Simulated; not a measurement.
According to the unnamed program at the PBE+D3(BJ) level (PAW), WSe2 in the hexagonal phase (P6_3/mmc; W on 2c, Se on 4f) relaxes to a = 3.279 Å, c = 12.782 Å. W has 6 nearest neighbours from 2.53 Å (trigonal prismatic); Se has 3 nearest neighbours from 2.53 Å (trigonal pyramidal). Against the elements it lies at -561 meV/atom, with no fitted shifts.

It is gapped at this level: 0.87 eV (indirect). The valence maximum lies at Γ and the conduction minimum on the K–Γ line, 46 % of the way from K (6 equivalent valleys). Gap from PBE+D3(BJ) with spin–orbit coupling: 0.79 eV. Electrons at the band edge weigh 0.40, 0.44, 0.51 mₑ (principal values). The hole mass is 0.70, 0.70, 1.3 mₑ (principal values).

The bulk modulus is 47.4 GPa.

Measured, for comparison: gap (eV) 1.20 [bulk 2H; room temperature; as given in Carlos M. O. Bastos, Rafael Besse, Juarez L. F. Da Silva et al., Physical Review Materials (2019), arXiv:1903.08112] against 0.87 (0.79 with spin–orbit coupling); a (Å) 3.282 [room temperature; 300 K; as given in arXiv:1605.07067] against 3.279; c (Å) 12.960 [room temperature; 300 K; as given in arXiv:1605.07067] against 12.782. The calculation is for a static lattice.

Symmetry was held in the PBE+D3(BJ) relaxation. No spin polarisation was allowed. The references are the lowest solids computed at this level, not always the standard phases. Scalar-relativistic: spin–orbit coupling is off unless named, which matters more the heavier the elements.

Potentials: the earlier of the program's two PAW sets.
